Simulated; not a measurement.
# C4H8S2: a spread of methods and bases

Aim: run C4H8S2 under a spread of inputs, and see what each costs and gives.

Computed with an electronic-structure code, Gaussian basis. Level: the settings change from run to run.

## Step 1: The molecule

The structure was relaxed beforehand with PBE0-D4 in a triple-zeta def2 set.

SMILES `C1CSCSC1`, 14 atoms, charge 0, spin multiplicity 1.

Atoms are counted from 1 here; the program's logs count them from 0.

Bond lengths: C1–C2 1.526 Å, C1–C6 1.526 Å, C1–H7 1.095 Å, C1–H8 1.095 Å, C2–S3 1.804 Å, C2–H9 1.091 Å, C2–H10 1.091 Å, S3–C4 1.813 Å, C4–S5 1.813 Å, C4–H11 1.092 Å, C4–H12 1.092 Å, S5–C6 1.804 Å, C6–H13 1.091 Å, C6–H14 1.091 Å. Angles: C2–C1–C6 113.1°, C2–C1–H7 108.4°, C2–C1–H8 109.7°, C6–C1–H7 109.7°, C6–C1–H8 108.4°, H7–C1–H8 107.3°, C1–C2–S3 112.3°, C1–C2–H9 111.3°, C1–C2–H10 111.2°, S3–C2–H9 106.0°, S3–C2–H10 108.3°, H9–C2–H10 107.5°, C2–S3–C4 99.3°, S3–C4–S5 115.0°, S3–C4–H11 106.0°, S3–C4–H12 110.6°, S5–C4–H11 110.6°, S5–C4–H12 106.0° and more.

## Step 2: LC-wPBE/def2-TZVPP

Options: density fitting with cc-pVTZ-jkfit, a grid of angular degree 47.

File in.yaml:

```yaml
crystal:
  periodic: [false, false, false]
  atoms:
    - {symbol: C, position_ang: [0.200687, 1.300405, 0.332342]}
    - {symbol: C, position_ang: [-0.573809, 0.859598, -0.905953]}
    - {symbol: S, position_ang: [0.162273, -0.585916, -1.695795]}
    - {symbol: C, position_ang: [-0.284101, -1.846998, -0.472449]}
    - {symbol: S, position_ang: [-0.445972, -1.239972, 1.227711]}
    - {symbol: C, position_ang: [0.725316, 0.130654, 1.159513]}
    - {symbol: H, position_ang: [-0.457295, 1.922673, 0.947562]}
    - {symbol: H, position_ang: [1.051602, 1.921616, 0.034545]}
    - {symbol: H, position_ang: [-0.586177, 1.643646, -1.664713]}
    - {symbol: H, position_ang: [-1.610726, 0.625766, -0.660175]}
    - {symbol: H, position_ang: [0.490859, -2.613169, -0.534164]}
    - {symbol: H, position_ang: [-1.244795, -2.300916, -0.722259]}
    - {symbol: H, position_ang: [0.903485, 0.426457, 2.194566]}
    - {symbol: H, position_ang: [1.668651, -0.243823, 0.759268]}
basis:
  gaussian: {orbitals: def2-TZVPP, fitting: {mean_field: cc-pVTZ-jkfit}, final_grid: {core_spheres: 20, valence_spheres: 16, degree: 47}}
hamiltonian: {xc: {name: LC-wPBE}}
```

Launch:

```console
dft run in.yaml --threads 2 --pin off --events-out ev --progress --plain --max-ram 22528MiB --backend cuda --devices 0, --max-vram 18GiB
```

Log:

```text
Functional definition: LC-wPBE
  name "LC-wPBE"
  cite "Vydrov & Scuseria, J. Chem. Phys. 125, 234109 (2006) doi:10.1063/1.2409292"
  cite "Heyd & Scuseria, J. Chem. Phys. 120, 7274 (2004) doi:10.1063/1.1668634"
  cite "Ernzerhof & Perdew, J. Chem. Phys. 109, 3313 (1998) doi:10.1063/1.476928"
  cite "Perdew, Burke & Ernzerhof, Phys. Rev. Lett. 77, 3865 (1996) doi:10.1103/PhysRevLett.77.3865"
  parent pbe
  parameter omega = 0.4/bohr
  exchange = pbe_x_sr(omega) + exact_x_lr(omega)
  correlation = pbe_c
798 factors; integrals over basis functions are off by at most 1.3e0 eV
798 factors; integrals over basis functions are off by at most 1.9e-6 eV
mean field evaluation 1: about -25939.1939 eV, gradient 3.9e1 eV
mean field evaluation 2: about -25940.8705 eV, gradient 2.9e1 eV
mean field evaluation 4: about -25942.7565 eV, gradient 1.2e0 eV
mean field evaluation 8: about -25942.7671 eV, gradient 2.2e-2 eV
mean field evaluation 16: about -25942.7671 eV, gradient 3.8e-5 eV
mean field -25942.76712674 eV, -953.3791072686 hartree, gradient 3.8e-5 eV, S^2 0.000000; 0 other end points of the search recorded, 0 dependent functions left out
reference -25942.76712675 eV, -953.3791072689 hartree; 32, 32 occupied and 288, 288 virtual orbitals, 798 factors
Total energy: -25942.76712675 eV, -953.3791072689 hartree
```

Run time: 4.3 s. Hardware: 1 × H100 (card shared with other runs) with 2 threads of AMD EPYC 7R13, shared host; peak host memory 0.85 GiB.

## Step 3: BHLYP/6-31++G**

Options: multiplicity 3, restricted open-shell orbitals, atoms shaken by 0.15 Å, D3(BJ) with three-body dispersion.

File in.yaml:

```yaml
crystal:
  periodic: [false, false, false]
  atoms:
    - {symbol: C, position_ang: [0.406378, 1.469549, 0.352078]}
    - {symbol: C, position_ang: [-0.500959, 1.052804, -0.964754]}
    - {symbol: S, position_ang: [0.257818, -0.918054, -1.597115]}
    - {symbol: C, position_ang: [-0.261159, -1.679134, -0.512061]}
    - {symbol: S, position_ang: [-0.511204, -0.882830, 1.328353]}
    - {symbol: C, position_ang: [0.565603, 0.451853, 1.066105]}
    - {symbol: H, position_ang: [-0.284892, 1.823999, 0.915253]}
    - {symbol: H, position_ang: [0.921152, 1.992552, 0.313862]}
    - {symbol: H, position_ang: [-0.450257, 1.891420, -1.586717]}
    - {symbol: H, position_ang: [-1.517253, 0.887736, -0.690995]}
    - {symbol: H, position_ang: [0.299856, -2.720096, -0.519121]}
    - {symbol: H, position_ang: [-1.328669, -2.463680, -0.649670]}
    - {symbol: H, position_ang: [0.913081, 0.511395, 1.988439]}
    - {symbol: H, position_ang: [1.384987, -0.065133, 0.817428]}
basis:
  gaussian: {orbitals: "6-31++G**"}
magnetization: {spin_polarized: false, initial_magnetization: 2}
hamiltonian: {xc: {name: BHLYP}, dispersion: d3bjatm}
```

Launch:

```console
dft run in.yaml --threads 2 --pin off --events-out ev --progress --plain --max-ram 22528MiB --backend cpu
```

Log:

```text
Functional definition: BHLYP
  name "BHLYP"
  cite "Becke, J. Chem. Phys. 98, 1372 (1993) doi:10.1063/1.464304"
  cite "Becke, Phys. Rev. A 38, 3098 (1988) doi:10.1103/PhysRevA.38.3098"
  cite "Lee, Yang & Parr, Phys. Rev. B 37, 785 (1988) doi:10.1103/PhysRevB.37.785"
  parameter a = 0.5
  exchange = (1 - a)*b88_x + a*exact_x
  correlation = lyp_c
1922 factors; their error is unknown
mean field evaluation 1: about -25914.0226 eV, gradient 7.7e1 eV
mean field evaluation 2: about -25883.4410 eV, gradient 1.1e2 eV
mean field evaluation 4: about -25928.6409 eV, gradient 1.1e1 eV
mean field evaluation 8: about -25929.0186 eV, gradient 4.0e-1 eV
mean field evaluation 16: about -25929.3674 eV, gradient 6.1e-3 eV
mean field evaluation 32: about -25929.2032 eV, gradient 2.0e0 eV
mean field -25929.36739582 eV, -952.8866762399 hartree, gradient 3.3e-5 eV, S^2 2.000000; 4 other end points of the search recorded, 0 dependent functions left out
reference -25929.36764369 eV, -952.8866853490 hartree; 33, 31 occupied and 137, 139 virtual orbitals, 1922 factors
Total energy: -25929.97871538 eV, -952.9091418195 hartree
```

It took 18 s on 2 threads of AMD EPYC 7R13, shared host; peak memory 0.75 GiB.

## Step 4: B97/def2-TZVPD

This run has atoms shaken by 0.15 Å.

File in.yaml:

```yaml
crystal:
  periodic: [false, false, false]
  atoms:
    - {symbol: C, position_ang: [0.006720, 1.239257, 0.245311]}
    - {symbol: C, position_ang: [-0.802308, 1.192791, -0.785701]}
    - {symbol: S, position_ang: [0.194241, -0.582722, -1.621995]}
    - {symbol: C, position_ang: [-0.102209, -1.946843, -0.403742]}
    - {symbol: S, position_ang: [-0.382893, -1.244739, 0.983699]}
    - {symbol: C, position_ang: [0.650409, 0.219850, 1.419050]}
    - {symbol: H, position_ang: [-0.226351, 1.868045, 0.963038]}
    - {symbol: H, position_ang: [1.235862, 1.952957, 0.038457]}
    - {symbol: H, position_ang: [-0.704809, 1.425095, -1.586920]}
    - {symbol: H, position_ang: [-1.925767, 0.513751, -0.855808]}
    - {symbol: H, position_ang: [0.655139, -2.590971, -0.116269]}
    - {symbol: H, position_ang: [-1.155356, -2.110822, -0.972379]}
    - {symbol: H, position_ang: [1.184656, 0.378199, 2.203457]}
    - {symbol: H, position_ang: [1.616986, -0.284804, 0.714403]}
basis:
  gaussian: {orbitals: def2-TZVPD}
hamiltonian: {xc: {name: B97}}
output: {forces: true}
```

Launch:

```console
dft run in.yaml --threads 2 --pin off --events-out ev --progress --plain --max-ram 22528MiB --backend cuda --devices 0, --max-vram 18GiB
```

Log, cut to the lines that bear on the results:

```text
Functional definition: B97
  name "B97"
  cite "Becke, J. Chem. Phys. 107, 8554 (1997) doi:10.1063/1.475007"
[...]
      + integral(e_c_pw_opposite_spin*poly(b97_u_opposite, cos0, cos1, cos2))
1696 factors; their error is unknown
[...]
mean field -25935.90869821 eV, -953.1270646689 hartree, gradient 1.2e-5 eV, S^2 0.000000; 0 other end points of the search recorded, 0 dependent functions left out
[...]
reference -25935.90874508 eV, -953.1270663913 hartree; 32, 32 occupied and 280, 280 virtual orbitals, 1696 factors
Total energy: -25935.90874508 eV, -953.1270663913 hartree
Atom 0 at     0.006720     1.239257     0.245311 Å, force    10.428411     3.229936     6.136277 eV/Å
Atom 1 at    -0.802308     1.192791    -0.785701 Å, force    -7.784383   -12.756594    10.074858 eV/Å
Atom 2 at     0.194241    -0.582722    -1.621995 Å, force     1.110553     0.608103    -1.932346 eV/Å
[...]
Atom 4 at    -0.382893    -1.244739     0.983699 Å, force    -4.548344     2.179947    10.435930 eV/Å
Atom 5 at     0.650409     0.219850     1.419050 Å, force    -0.913851    -5.091973   -13.271179 eV/Å
Atom 6 at    -0.226351     1.868045     0.963038 Å, force    -2.389642     4.016281     3.313562 eV/Å
Atom 7 at     1.235862     1.952957     0.038457 Å, force    -3.445715    -1.840645    -0.364648 eV/Å
Atom 8 at    -0.704809     1.425095    -1.586920 Å, force     2.383724     6.846159   -16.751418 eV/Å
Atom 9 at    -1.925767     0.513751    -0.855808 Å, force     2.886231     2.522548     1.172636 eV/Å
Atom 10 at     0.655139    -2.590971    -0.116269 Å, force     1.681434    -2.331962    -1.793611 eV/Å
Atom 11 at    -1.155356    -2.110822    -0.972379 Å, force     2.417514    -1.378864     2.120098 eV/Å
Atom 12 at     1.184656     0.378199     2.203457 Å, force     2.085790     1.684992     5.700673 eV/Å
Atom 13 at     1.616986    -0.284804     0.714403 Å, force    -1.845182     1.646262     1.776899 eV/Å
Dipole moment:     0.023130     0.258986     0.137569 e Å
```

Wall time 11 s (1 × H100 (card shared with other runs) with 2 threads of AMD EPYC 7R13, shared host); peak host memory 0.95 GiB.

Largest force 18.253 eV/Å, dipole 1.41 D.

## Step 5: PBE-QIDH/def2-SVPD

Options: atoms shaken by 0.15 Å, high accuracy.

File in.yaml:

```yaml
crystal:
  periodic: [false, false, false]
  atoms:
    - {symbol: C, position_ang: [0.324210, 1.345143, 0.379722]}
    - {symbol: C, position_ang: [-0.484660, 0.576824, -1.063641]}
    - {symbol: S, position_ang: [0.254974, -0.793817, -1.836811]}
    - {symbol: C, position_ang: [-0.417975, -1.901507, -0.265229]}
    - {symbol: S, position_ang: [-0.369116, -1.220220, 1.401447]}
    - {symbol: C, position_ang: [0.752830, 0.198969, 1.306935]}
    - {symbol: H, position_ang: [-0.366894, 2.072089, 1.123317]}
    - {symbol: H, position_ang: [1.170522, 1.740918, 0.194579]}
    - {symbol: H, position_ang: [-0.348944, 2.049373, -1.825232]}
    - {symbol: H, position_ang: [-1.726027, 0.758219, -0.528914]}
    - {symbol: H, position_ang: [0.502513, -2.381029, -0.630884]}
    - {symbol: H, position_ang: [-1.251646, -2.346890, -0.576373]}
    - {symbol: H, position_ang: [0.711579, 0.205026, 2.196374]}
    - {symbol: H, position_ang: [1.279681, 0.003954, 0.990260]}
basis:
  gaussian: {orbitals: def2-SVPD}
hamiltonian: {xc: {name: PBE-QIDH}}
accuracy: high
```

Launch:

```console
dft run in.yaml --threads 2 --pin off --events-out ev --progress --plain --max-ram 22528MiB --backend cpu
```

Log, cut to the lines that bear on the results:

```text
Functional definition: PBE-QIDH
  name "PBE-QIDH"
  cite "Brémond, Sancho-García, Pérez-Jiménez & Adamo, J. Chem. Phys. 141, 031101 (2014) doi:10.1063/1.4890314"
  cite "Perdew, Burke & Ernzerhof, Phys. Rev. Lett. 77, 3865 (1996) doi:10.1103/PhysRevLett.77.3865"
[...]
3965 factors; integrals over basis functions are off by at most 3.7e-9 eV
[...]
mean field -25892.99257788 eV, -951.5499263363 hartree, gradient 5.8e-8 eV, S^2 0.000000; 0 other end points of the search recorded, 0 dependent functions left out
14 core orbitals not correlated: weight in the atoms' cores, before any rotation towards them, 1.000 or more for the frozen orbitals, at most 0.000 for the correlated occupied ones
reference -25892.99257959 eV, -951.5499263991 hartree; 18, 18 occupied and 166, 166 virtual orbitals, 3965 factors
second order -28.12822538 eV of doubles, -0.00000000 eV of singles
Total energy: -25902.36865471 eV, -951.8944908047 hartree
```

It took 36 s on 2 threads of AMD EPYC 7R13, shared host; peak memory 1.4 GiB.

## Step 6: r2SCAN/def2-mTZVPP

Options: atoms shaken by 0.08 Å.

File in.yaml:

```yaml
crystal:
  periodic: [false, false, false]
  atoms:
    - {symbol: C, position_ang: [0.198993, 1.203278, 0.229273]}
    - {symbol: C, position_ang: [-0.473626, 0.671769, -1.004274]}
    - {symbol: S, position_ang: [0.075923, -0.632150, -1.572500]}
    - {symbol: C, position_ang: [-0.139268, -1.928747, -0.497437]}
    - {symbol: S, position_ang: [-0.410299, -1.364061, 1.232860]}
    - {symbol: C, position_ang: [0.752162, 0.290115, 1.060203]}
    - {symbol: H, position_ang: [-0.492458, 1.901119, 0.974588]}
    - {symbol: H, position_ang: [1.070608, 1.822627, 0.121641]}
    - {symbol: H, position_ang: [-0.506306, 1.763724, -1.668166]}
    - {symbol: H, position_ang: [-1.768830, 0.603811, -0.685692]}
    - {symbol: H, position_ang: [0.481034, -2.720646, -0.469657]}
    - {symbol: H, position_ang: [-1.308954, -2.318569, -0.735534]}
    - {symbol: H, position_ang: [0.876782, 0.451657, 2.192703]}
    - {symbol: H, position_ang: [1.676876, -0.242836, 0.734378]}
basis:
  gaussian: {orbitals: def2-mTZVPP}
hamiltonian: {xc: {name: r2SCAN}}
output: {forces: true}
```

Launched as before.

Log, cut to the lines that bear on the results:

```text
Functional definition: r2SCAN
  name "r2SCAN"
  cite "Furness, Kaplan, Ning, Perdew & Sun, J. Phys. Chem. Lett. 11, 8208 (2020) doi:10.1021/acs.jpclett.0c02405"
  cite "Furness, Kaplan, Ning, Perdew & Sun, J. Phys. Chem. Lett. 11, 9248 (2020) doi:10.1021/acs.jpclett.0c03077"
  parent r2scan
[...]
1696 factors; their error is unknown
[...]
mean field -25941.96435802 eV, -953.3496060624 hartree, gradient 7.4e-6 eV, S^2 0.000000; 0 other end points of the search recorded, 0 dependent functions left out
[...]
reference -25941.96436777 eV, -953.3496064206 hartree; 32, 32 occupied and 138, 138 virtual orbitals, 1696 factors
Total energy: -25941.96436777 eV, -953.3496064206 hartree
Atom 0 at     0.198993     1.203278     0.229273 Å, force    -3.126952     5.506202     1.504725 eV/Å
Atom 1 at    -0.473626     0.671769    -1.004274 Å, force    -7.987670    11.599637     3.961065 eV/Å
[...]
Atom 4 at    -0.410299    -1.364061     1.232860 Å, force     0.865470     1.247693     0.376699 eV/Å
Atom 5 at     0.752162     0.290115     1.060203 Å, force     2.224182    -7.542454     5.892068 eV/Å
Atom 6 at    -0.492458     1.901119     0.974588 Å, force     1.006514    -1.450438    -2.364310 eV/Å
Atom 7 at     1.070608     1.822627     0.121641 Å, force     0.426318     1.141171    -1.345631 eV/Å
Atom 8 at    -0.506306     1.763724    -1.668166 Å, force     0.129958    -3.802064     0.764633 eV/Å
Atom 9 at    -1.768830     0.603811    -0.685692 Å, force     3.214619     0.236290    -0.784578 eV/Å
Atom 10 at     0.481034    -2.720646    -0.469657 Å, force     2.604502    -2.379341    -0.745152 eV/Å
Atom 11 at    -1.308954    -2.318569    -0.735534 Å, force     3.016806     0.239030     0.497921 eV/Å
Atom 12 at     0.876782     0.451657     2.192703 Å, force    -0.084332     0.474851    -1.817098 eV/Å
Atom 13 at     1.676876    -0.242836     0.734378 Å, force    -0.465378     0.676129     0.020836 eV/Å
Dipole moment:     0.143211     0.316068    -0.005043 e Å
```

It took 7 s on 2 threads of AMD EPYC 7R13, shared host.

Largest force 14.630 eV/Å, dipole 1.67 D.

## Step 7: BLYP/def2-mTZVP

This run has coordinates scaled by 1.05, a grid of angular degree 23, D3(BJ) with three-body dispersion, high accuracy.

File in.yaml:

```yaml
crystal:
  periodic: [false, false, false]
  atoms:
    - {symbol: C, position_ang: [0.210722, 1.365425, 0.348959]}
    - {symbol: C, position_ang: [-0.602499, 0.902578, -0.951251]}
    - {symbol: S, position_ang: [0.170387, -0.615211, -1.780585]}
    - {symbol: C, position_ang: [-0.298306, -1.939348, -0.496071]}
    - {symbol: S, position_ang: [-0.468270, -1.301971, 1.289097]}
    - {symbol: C, position_ang: [0.761582, 0.137186, 1.217488]}
    - {symbol: H, position_ang: [-0.480159, 2.018807, 0.994940]}
    - {symbol: H, position_ang: [1.104182, 2.017697, 0.036272]}
    - {symbol: H, position_ang: [-0.615486, 1.725828, -1.747948]}
    - {symbol: H, position_ang: [-1.691262, 0.657054, -0.693183]}
    - {symbol: H, position_ang: [0.515402, -2.743828, -0.560872]}
    - {symbol: H, position_ang: [-1.307034, -2.415962, -0.758372]}
    - {symbol: H, position_ang: [0.948660, 0.447780, 2.304295]}
    - {symbol: H, position_ang: [1.752084, -0.256014, 0.797231]}
basis:
  gaussian: {orbitals: def2-mTZVP, final_grid: {core_spheres: 8, valence_spheres: 7, degree: 23}}
hamiltonian: {xc: {name: BLYP}, dispersion: d3bjatm}
accuracy: high
```

Same command.

Log:

```text
Functional definition: BLYP
  name "BLYP"
  cite "Becke, Phys. Rev. A 38, 3098 (1988) doi:10.1103/PhysRevA.38.3098"
  cite "Lee, Yang & Parr, Phys. Rev. B 37, 785 (1988) doi:10.1103/PhysRevB.37.785"
  parameter beta = 0.0042
  parameter a = 0.04918
  parameter b = 0.132
  parameter c = 0.2533
  parameter d = 0.349
  exchange = b88_x(beta = beta)
  correlation = lyp_c(a = a, b = b, c = c, d = d)
3143 factors; integrals over basis functions are off by at most 1.1e-8 eV
mean field evaluation 1: about -25929.7934 eV, gradient 8.6e1 eV
mean field evaluation 2: about -25876.7973 eV, gradient 1.6e2 eV
mean field evaluation 4: about -25947.3300 eV, gradient 7.4e0 eV
mean field evaluation 8: about -25947.4659 eV, gradient 6.1e-1 eV
mean field evaluation 16: about -25947.4669 eV, gradient 1.2e-4 eV
mean field -25947.46687823 eV, -953.5518199503 hartree, gradient 7.7e-8 eV, S^2 0.000000; 0 other end points of the search recorded, 0 dependent functions left out
reference -25947.46696400 eV, -953.5518231023 hartree; 32, 32 occupied and 112, 112 virtual orbitals, 3143 factors
Total energy: -25948.36044299 eV, -953.5846578496 hartree
```

It took 6.5 s on 2 threads of AMD EPYC 7R13, shared host.

## Step 8: RPBE/pcseg-2

Options: a grid of angular degree 47, D3(BJ) dispersion.

File in.yaml:

```yaml
crystal:
  periodic: [false, false, false]
  atoms:
    - {symbol: C, position_ang: [0.200687, 1.300405, 0.332342]}
    - {symbol: C, position_ang: [-0.573809, 0.859598, -0.905953]}
    - {symbol: S, position_ang: [0.162273, -0.585916, -1.695795]}
    - {symbol: C, position_ang: [-0.284101, -1.846998, -0.472449]}
    - {symbol: S, position_ang: [-0.445972, -1.239972, 1.227711]}
    - {symbol: C, position_ang: [0.725316, 0.130654, 1.159513]}
    - {symbol: H, position_ang: [-0.457295, 1.922673, 0.947562]}
    - {symbol: H, position_ang: [1.051602, 1.921616, 0.034545]}
    - {symbol: H, position_ang: [-0.586177, 1.643646, -1.664713]}
    - {symbol: H, position_ang: [-1.610726, 0.625766, -0.660175]}
    - {symbol: H, position_ang: [0.490859, -2.613169, -0.534164]}
    - {symbol: H, position_ang: [-1.244795, -2.300916, -0.722259]}
    - {symbol: H, position_ang: [0.903485, 0.426457, 2.194566]}
    - {symbol: H, position_ang: [1.668651, -0.243823, 0.759268]}
basis:
  gaussian: {orbitals: pcseg-2, final_grid: {core_spheres: 20, valence_spheres: 16, degree: 47}}
hamiltonian: {xc: {name: RPBE}, dispersion: d3bj}
output: {forces: true}
```

Launch:

```console
dft run in.yaml --threads 2 --pin off --events-out ev --progress --plain --max-ram 22528MiB --backend cuda --devices 0, --max-vram 18GiB
```

Log, cut to the lines that bear on the results:

```text
Functional definition: RPBE
  name "RPBE"
  cite "Hammer, Hansen & Nørskov, Phys. Rev. B 59, 7413 (1999) doi:10.1103/PhysRevB.59.7413"
  cite "Perdew, Burke & Ernzerhof, Phys. Rev. Lett. 77, 3865 (1996) doi:10.1103/PhysRevLett.77.3865"
[...]
1556 factors; their error is unknown
[...]
mean field -25950.22817638 eV, -953.6532957854 hartree, gradient 3.7e-5 eV, S^2 0.000000; 0 other end points of the search recorded, 0 dependent functions left out
[...]
reference -25950.22822875 eV, -953.6532977101 hartree; 32, 32 occupied and 268, 268 virtual orbitals, 1556 factors
Total energy: -25952.42267492 eV, -953.7339421192 hartree
Atom 0 at     0.200687     1.300405     0.332342 Å, force     0.010583     0.067632     0.017256 eV/Å
Atom 1 at    -0.573809     0.859598    -0.905953 Å, force    -0.157995     0.058230     0.016374 eV/Å
[...]
Atom 4 at    -0.445972    -1.239972     1.227711 Å, force    -0.269223    -0.048755     0.216459 eV/Å
Atom 5 at     0.725316     0.130654     1.159513 Å, force     0.168891     0.011713     0.001711 eV/Å
Atom 6 at    -0.457295     1.922673     0.947562 Å, force    -0.129758     0.096077     0.118581 eV/Å
Atom 7 at     1.051602     1.921616     0.034545 Å, force     0.159818     0.099009    -0.068653 eV/Å
Atom 8 at    -0.586177     1.643646    -1.664713 Å, force     0.010330     0.125692    -0.140684 eV/Å
Atom 9 at    -1.610726     0.625766    -0.660175 Å, force    -0.162305    -0.066350     0.062874 eV/Å
Atom 10 at     0.490859    -2.613169    -0.534164 Å, force     0.151418    -0.119224    -0.023703 eV/Å
Atom 11 at    -1.244795    -2.300916    -0.722259 Å, force    -0.180114    -0.068390    -0.024161 eV/Å
Atom 12 at     0.903485     0.426457     2.194566 Å, force     0.015534     0.042084     0.183646 eV/Å
Atom 13 at     1.668651    -0.243823     0.759268 Å, force     0.141093    -0.071898    -0.098096 eV/Å
Dipole moment:     0.034599     0.221557     0.057331 e Å
```

It took 7 s on 1 × H100 (card shared with other runs) with 2 threads of AMD EPYC 7R13, shared host; peak host memory 0.88 GiB.

Largest force 0.349 eV/Å, dipole 1.11 D.

(Continued in part 2 of 2.)
